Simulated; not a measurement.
# AlH (triplet): correlated methods under varied settings at distance Al1–H2 = 3.574 Å

Aim: run AlH (triplet) at one geometry under a spread of methods and options, and see what each costs and gives.

Program: an electronic-structure code, Gaussian basis. Level of theory: the settings change from run to run. These are calculated values, not measurements.

17 further runs of the same task are left out: 4 for a known fault of the program, 10 that didn't finish, 3 set aside as unsound or not needed.

## (1) The system

The geometry derives from a PBE0/def2-TZVP stationary point (not a proven minimum). One bond is set to the value named and the two fragments are kept rigid.

2 atoms, charge 0, spin multiplicity 3.

Atoms are counted from 1 here; the program's logs count them from 0.

No contacts short enough for the rule that draws bonds.

## (2) CASCI(4,7)/def2-SVP

File in.yaml:

```yaml
crystal:
  periodic: [false, false, false]
  atoms:
    - {symbol: Al, position_ang: [0.000000, 0.000000, 0.000000]}
    - {symbol: H, position_ang: [0.000000, 0.000000, 3.574000]}
basis:
  gaussian: {orbitals: def2-SVP}
magnetization: {spin_polarized: false, initial_magnetization: 2}
correlation: {active_space: {window: {electrons: 4, orbitals: 7}, fixed_orbitals: true}}
```

The run is started by

```sh
$ dft run in.yaml --threads 1 --pin off --events-out ev --progress --plain --max-ram 2393MiB
```

The log of the run:

```text
Functional definition: HF
  name "HF"
  cite "Fock, Z. Phys. 61, 126 (1930) doi:10.1007/BF01340294"
  parent pbe
  exchange = exact_x
  correlation = 0
212 factors; integrals over basis functions are off by at most 1.3e-4 eV
mean field evaluation 1: about -6592.4743 eV, gradient 5.0e0 eV
mean field evaluation 2: about -6592.4752 eV, gradient 5.0e0 eV
mean field evaluation 4: about -6592.9293 eV, gradient 8.5e-1 eV
mean field evaluation 8: about -6592.9405 eV, gradient 3.1e-4 eV
mean field evaluation 16: about -6592.9405 eV, gradient 5.7e-7 eV
mean field evaluation 32: about -6592.9405 eV, gradient 3.9e-2 eV
mean field -6592.94051672 eV, -242.2860951338 hartree, gradient 2.1e-6 eV, S^2 2.000000; 8 other end points of the search recorded, 0 dependent functions left out
reference -6592.94051672 eV, -242.2860951338 hartree; 8, 6 occupied and 15, 17 virtual orbitals, 212 factors
state -6593.46311680 eV, -242.3053003327 hartree
Total energy: -6593.46311680 eV, -242.3053003327 hartree
```

Wall time 0.15 s (1 thread of Arm Neoverse V1, shared host).

From the report: 128 determinants; active occupations 1.94, 1.00, 1.00, 0.03, 0.03, 0.01, 0.01.

## (3) HF/6-31++G**

File in.yaml:

```yaml
crystal:
  periodic: [false, false, false]
  atoms:
    - {symbol: Al, position_ang: [0.000000, 0.000000, 0.000000]}
    - {symbol: H, position_ang: [0.000000, 0.000000, 3.574000]}
basis:
  gaussian: {orbitals: "6-31++G**"}
magnetization: {spin_polarized: false, initial_magnetization: 2}
hamiltonian: {xc: hf}
accuracy: high
output: {orbitals: {seedname: orbitals}}
```

The command is unchanged.

The log of the run:

```text
Functional definition: HF
  name "HF"
  cite "Fock, Z. Phys. 61, 126 (1930) doi:10.1007/BF01340294"
  parent pbe
  exchange = exact_x
  correlation = 0
429 factors; integrals over basis functions are off by at most 3.7e-9 eV
mean field evaluation 1: about -6593.9805 eV, gradient 5.3e0 eV
mean field evaluation 2: about -6593.9812 eV, gradient 5.3e0 eV
mean field evaluation 4: about -6594.7754 eV, gradient 9.1e-1 eV
mean field evaluation 8: about -6594.7825 eV, gradient 1.7e-4 eV
mean field evaluation 16: about -6593.8874 eV, gradient 5.8e0 eV
mean field evaluation 32: about -6594.6527 eV, gradient 1.9e0 eV
mean field evaluation 64: about -6594.7825 eV, gradient 2.6e-8 eV
mean field -6594.78246245 eV, -242.3537853911 hartree, gradient 2.6e-8 eV, S^2 2.000000; 2 other end points of the search recorded, 0 dependent functions left out
reference -6594.78246245 eV, -242.3537853911 hartree; 8, 6 occupied and 21, 23 virtual orbitals, 429 factors
Total energy: -6594.78246245 eV, -242.3537853911 hartree
```

Wall time 0.24 s (1 thread of Arm Neoverse V1, shared host).

## (4) MRCISD+Q(relaxed)(4,5)/6-31G*

File in.yaml:

```yaml
crystal:
  periodic: [false, false, false]
  atoms:
    - {symbol: Al, position_ang: [0.000000, 0.000000, 0.000000]}
    - {symbol: H, position_ang: [0.000000, 0.000000, 3.574000]}
basis:
  gaussian: {orbitals: "6-31G*"}
magnetization: {spin_polarized: false, initial_magnetization: 2}
correlation: {method: fic_mrcisd_q_relaxed, electrons: valence, active_space: {window: {electrons: 4, orbitals: 5}}}
accuracy: high
```

The command is unchanged.

The log of the run, cut to the lines that bear on the results:

```text
Functional definition: HF
  name "HF"
  cite "Fock, Z. Phys. 61, 126 (1930) doi:10.1007/BF01340294"
  parent pbe
[...]
319 factors; integrals over basis functions are off by at most 2.6e-9 eV
[...]
mean field -6594.76502642 eV, -242.3531446287 hartree, gradient 3.3e-8 eV, S^2 2.000000; 8 other end points of the search recorded, 0 dependent functions left out
reference -6594.76502642 eV, -242.3531446287 hartree; 8, 6 occupied and 13, 15 virtual orbitals, 319 factors
state -6595.42123518 eV, -242.3772598558 hartree
contracted CI cycle   1: correlation 0.00000000 eV, 0.0000000000 hartree, residual 4.09e0 eV
contracted CI cycle   2: correlation -0.58423707 eV, -0.0214703162 hartree, residual 9.20e-1 eV
contracted CI cycle   3: correlation -0.61301899 eV, -0.0225280323 hartree, residual 2.91e-1 eV
contracted CI cycle   4: correlation -0.61623889 eV, -0.0226463614 hartree, residual 8.33e-2 eV
[...]
contracted CI cycle   6: correlation -0.61659455 eV, -0.0226594318 hartree, residual 1.21e-2 eV
contracted CI cycle   7: correlation -0.61659946 eV, -0.0226596121 hartree, residual 3.00e-3 eV
contracted CI cycle   8: correlation -0.61659989 eV, -0.0226596278 hartree, residual 1.38e-3 eV
contracted CI cycle   9: correlation -0.61659996 eV, -0.0226596305 hartree, residual 5.43e-4 eV
contracted CI cycle  10: correlation -0.61659997 eV, -0.0226596310 hartree, residual 1.83e-4 eV
contracted CI cycle  11: correlation -0.61659997 eV, -0.0226596311 hartree, residual 8.54e-5 eV
contracted CI cycle  12: correlation -0.61659997 eV, -0.0226596311 hartree, residual 2.65e-5 eV
contracted CI cycle  13: correlation -0.61659997 eV, -0.0226596311 hartree, residual 8.36e-6 eV
contracted CI cycle  14: correlation -0.61659997 eV, -0.0226596311 hartree, residual 2.21e-6 eV
state -6595.42123518 eV, -242.3772598558 hartree; corrected -6596.05322668 eV, -242.4004851152 hartree
Total energy: -6596.05322668 eV, -242.4004851152 hartree
```

It took 0.9 s on 1 thread of Arm Neoverse V1, shared host.

From the report: 24 determinants; active occupations 1.91, 1.00, 1.00, 0.04, 0.04.

## (5) MRCISD+Q(relaxed)(4,4)/6-31++G**

File in.yaml:

```yaml
crystal:
  periodic: [false, false, false]
  atoms:
    - {symbol: Al, position_ang: [0.000000, 0.000000, 0.000000]}
    - {symbol: H, position_ang: [0.000000, 0.000000, 3.574000]}
basis:
  gaussian: {orbitals: "6-31++G**"}
magnetization: {spin_polarized: false, initial_magnetization: 2}
correlation: {method: fic_mrcisd_q_relaxed, electrons: outside_noble_gas, active_space: {window: {electrons: 4, orbitals: 4}}}
```

Launched as before.

The log of the run, cut to the lines that bear on the results:

```text
Functional definition: HF
  name "HF"
  cite "Fock, Z. Phys. 61, 126 (1930) doi:10.1007/BF01340294"
  parent pbe
[...]
236 factors; integrals over basis functions are off by at most 5.8e-4 eV
[...]
mean field -6594.78232075 eV, -242.3537801836 hartree, gradient 1.7e-6 eV, S^2 2.000000; 9 other end points of the search recorded, 0 dependent functions left out
reference -6594.78232075 eV, -242.3537801836 hartree; 8, 6 occupied and 21, 23 virtual orbitals, 236 factors
state -6595.13878732 eV, -242.3668800885 hartree
contracted CI cycle   1: correlation 0.00000000 eV, 0.0000000000 hartree, residual 4.86e0 eV
contracted CI cycle   2: correlation -0.83344125 eV, -0.0306284008 hartree, residual 1.23e0 eV
contracted CI cycle   3: correlation -0.90162745 eV, -0.0331341977 hartree, residual 5.61e-1 eV
contracted CI cycle   4: correlation -0.91368862 eV, -0.0335774374 hartree, residual 2.73e-1 eV
contracted CI cycle   5: correlation -0.91670309 eV, -0.0336882172 hartree, residual 6.86e-2 eV
contracted CI cycle   6: correlation -0.91688748 eV, -0.0336949935 hartree, residual 2.74e-2 eV
contracted CI cycle   7: correlation -0.91690648 eV, -0.0336956916 hartree, residual 8.63e-3 eV
contracted CI cycle   8: correlation -0.91690936 eV, -0.0336957973 hartree, residual 2.44e-3 eV
contracted CI cycle   9: correlation -0.91690964 eV, -0.0336958079 hartree, residual 1.18e-3 eV
contracted CI cycle  10: correlation -0.91690971 eV, -0.0336958104 hartree, residual 5.44e-4 eV
state -6595.13878732 eV, -242.3668800885 hartree; corrected -6596.09613653 eV, -242.4020620228 hartree
Total energy: -6596.09613653 eV, -242.4020620228 hartree
```

Wall time 0.96 s (1 thread of Arm Neoverse V1, shared host).

From the report: 16 determinants; active occupations 1.95, 1.00, 1.00, 0.05.

## (6) CASCI(4,4)/aug-cc-pVDZ

File in.yaml:

```yaml
crystal:
  periodic: [false, false, false]
  atoms:
    - {symbol: Al, position_ang: [0.000000, 0.000000, 0.000000]}
    - {symbol: H, position_ang: [0.000000, 0.000000, 3.574000]}
basis:
  gaussian: {orbitals: aug-cc-pVDZ}
magnetization: {spin_polarized: false, initial_magnetization: 2}
correlation: {active_space: {window: {electrons: 4, orbitals: 4}, fixed_orbitals: true}}
scf: {lower_state_search: off}
output: {forces: true}
```

The command is unchanged.

The log of the run, cut to the lines that bear on the results:

```text
Functional definition: HF
  name "HF"
  cite "Fock, Z. Phys. 61, 126 (1930) doi:10.1007/BF01340294"
  parent pbe
[...]
356 factors; integrals over basis functions are off by at most 4.9e-4 eV
[...]
mean field -6595.21829188 eV, -242.3698018270 hartree, gradient 2.4e-6 eV, S^2 2.000000; 0 other end points of the search recorded, 0 dependent functions left out
reference -6595.21829188 eV, -242.3698018270 hartree; 8, 6 occupied and 28, 30 virtual orbitals, 356 factors
state -6595.25228851 eV, -242.3710511803 hartree
[...]
Total energy: -6595.25228851 eV, -242.3710511803 hartree
Atom 0 at     0.000000     0.000000     0.000000 Å, force    -0.000000    -0.000000    -0.008001 eV/Å
Atom 1 at     0.000000     0.000000     3.574000 Å, force     0.000000     0.000000     0.008001 eV/Å
Dipole moment:    -0.000000     0.000000     0.010452 e Å
Checks for a lower state left out: starts, cluster_reference, orbital_swaps, neighbouring_geometries, increment
```

Wall time 0.24 s (1 thread of Arm Neoverse V1, shared host).

From the report: 8 determinants; active occupations 2.00, 1.00, 1.00, 0.00.

## (7) CCSDT(Q)/B on UHF/def2-mTZVP

File in.yaml:

```yaml
crystal:
  periodic: [false, false, false]
  atoms:
    - {symbol: Al, position_ang: [0.000000, 0.000000, 0.000000]}
    - {symbol: H, position_ang: [0.000000, 0.000000, 3.574000]}
basis:
  gaussian: {orbitals: def2-mTZVP}
magnetization: {spin_polarized: true, initial_magnetization: 2}
correlation: {method: ccsdt_q_b, electrons: all}
output: {forces: true}
```

Same command.

The log of the run:

```text
Functional definition: HF
  name "HF"
  cite "Fock, Z. Phys. 61, 126 (1930) doi:10.1007/BF01340294"
  parent pbe
  exchange = exact_x
  correlation = 0
346 factors; integrals over basis functions are off by at most 2.0e-7 eV
mean field evaluation 1: about -6594.8637 eV, gradient 4.3e0 eV
mean field evaluation 2: about -6594.8641 eV, gradient 4.3e0 eV
mean field evaluation 4: about -6595.2577 eV, gradient 1.6e-1 eV
mean field evaluation 8: about -6595.2576 eV, gradient 2.2e-4 eV
mean field evaluation 16: about -6590.9869 eV, gradient 9.1e0 eV
mean field evaluation 32: about -6590.5937 eV, gradient 1.0e1 eV
mean field evaluation 64: about -6595.2243 eV, gradient 6.5e-1 eV
mean field evaluation 96: about -6592.8653 eV, gradient 2.0e0 eV
mean field evaluation 128: about -6592.9302 eV, gradient 9.6e-4 eV
mean field evaluation 160: about -6580.5351 eV, gradient 5.1e0 eV
mean field evaluation 192: about -6595.0787 eV, gradient 1.7e0 eV
mean field evaluation 224: about -6592.9302 eV, gradient 2.3e-2 eV
mean field evaluation 256: about -6595.2576 eV, gradient 1.7e-3 eV
mean field evaluation 288: about -6592.9224 eV, gradient 7.8e-2 eV
mean field -6595.25762121 eV, -242.3712471533 hartree, gradient 1.9e-6 eV, S^2 2.003715; 15 other end points of the search recorded, 0 dependent functions left out
determinant -6595.25762121 eV, -242.3712471533 hartree, with singles and doubles -6598.34766275 eV, -242.4848040853 hartree
determinant -6595.13374318 eV, -242.3666947197 hartree, with singles and doubles -6598.22903081 eV, -242.4804444418 hartree
determinant -6592.93022354 eV, -242.2857168666 hartree, with singles and doubles -6595.10416014 eV, -242.3656075631 hartree
determinant -6592.89093805 eV, -242.2842731512 hartree, with singles and doubles -6595.04555783 eV, -242.3634539679 hartree
determinant -6595.25762121 eV, -242.3712471533 hartree, with singles and doubles -6598.34764577 eV, -242.4848034615 hartree
determinant -6595.13374318 eV, -242.3666947197 hartree, with singles and doubles -6598.22896880 eV, -242.4804421633 hartree
reference -6595.25762121 eV, -242.3712471533 hartree; 8, 6 occupied and 17, 19 virtual orbitals, 346 factors
second order -2.71886834 eV of doubles, -0.00000000 eV of singles
cycle   1  -2.94203438 eV  change   -2.2e-1 eV  update   5.5e-2
cycle   2  -3.14734682 eV  change   -2.1e-1 eV  update   2.5e-2
cycle   3  -3.13672056 eV  change    1.1e-2 eV  update   5.1e-3
cycle   4  -3.13593485 eV  change    7.9e-4 eV  update   1.8e-3
cycle   5  -3.13685929 eV  change   -9.2e-4 eV  update   6.8e-4
cycle   6  -3.13686433 eV  change   -5.0e-6 eV  update   4.9e-4
cycle   7  -3.13665998 eV  change    2.0e-4 eV  update   3.4e-4
cycle   8  -3.13691751 eV  change   -2.6e-4 eV  update   1.7e-4
cycle   9  -3.13687604 eV  change    4.1e-5 eV  update   7.9e-5
cycle  10  -3.13686349 eV  change    1.3e-5 eV  update   3.2e-5
cycle  11  -3.13684299 eV  change    2.1e-5 eV  update   1.6e-5
cycle  12  -3.13685534 eV  change   -1.2e-5 eV  update   8.6e-6
cycle  13  -3.13685408 eV  change    1.3e-6 eV  update   3.9e-6
cycle  14  -3.13685175 eV  change    2.3e-6 eV  update   1.4e-6
cycle  15  -3.13685110 eV  change    6.5e-7 eV  update   6.4e-7
cycle  16  -3.13685134 eV  change   -2.4e-7 eV  update   3.2e-7
cycle  17  -3.13685151 eV  change   -1.8e-7 eV  update   1.2e-7
cycle  18  -3.13685156 eV  change   -4.4e-8 eV  update   7.0e-8
cycle  19  -3.13685154 eV  change    1.5e-8 eV  update   4.4e-8
perturbative correction 0.00100136 eV, 0.0000367993 hartree
the calculation of the forces begins
Total energy: -6598.39347139 eV, -242.4864875219 hartree
Atom 0 at     0.000000     0.000000     0.000000 Å, force     0.000000    -0.000000    -0.001150 eV/Å
Atom 1 at     0.000000     0.000000     3.574000 Å, force     0.000000     0.000000     0.001150 eV/Å
Dipole moment:    -0.000000    -0.000000     0.003606 e Å
```

Wall time 95 s (1 thread of Arm Neoverse V1, shared host); peak memory 1 GiB.

From the report: ⟨S²⟩ of the determinant 2.004 (pure triplet: 2.00); correlation -3.1359 eV; T1 0.006; largest double amplitude 0.11.

## (8) The runs in one table

```tsv
level	correlated	functions	energy (eV)	time
CASCI(4,7)/def2-SVP		23	-6593.4631	0.15 s
HF/6-31++G**		29	-6594.7825	0.24 s
MRCISD+Q(relaxed)(4,5)/6-31G*	valence	21	-6596.0532	0.9 s
MRCISD+Q(relaxed)(4,4)/6-31++G**	outside noble gas	29	-6596.0961	0.96 s
CASCI(4,4)/aug-cc-pVDZ		36	-6595.2523	0.24 s
CCSDT(Q)/B on UHF/def2-mTZVP	all	25	-6598.3935	95 s
```

## (9) Results

| quantity | value |
| --- | --- |
| runs | 6 |
| quickest | CASCI(4,7)/def2-SVP, 0.15 s |
| slowest | CCSDT(Q)/B on UHF/def2-mTZVP, 95 s |

**Reading.** Total energies in different bases, with other cores or another treatment of relativity can't be set against each other. CCSDT(Q)/B on UHF/def2-mTZVP took 630 times as long as CASCI(4,7)/def2-SVP; the jobs differ in more than the method.
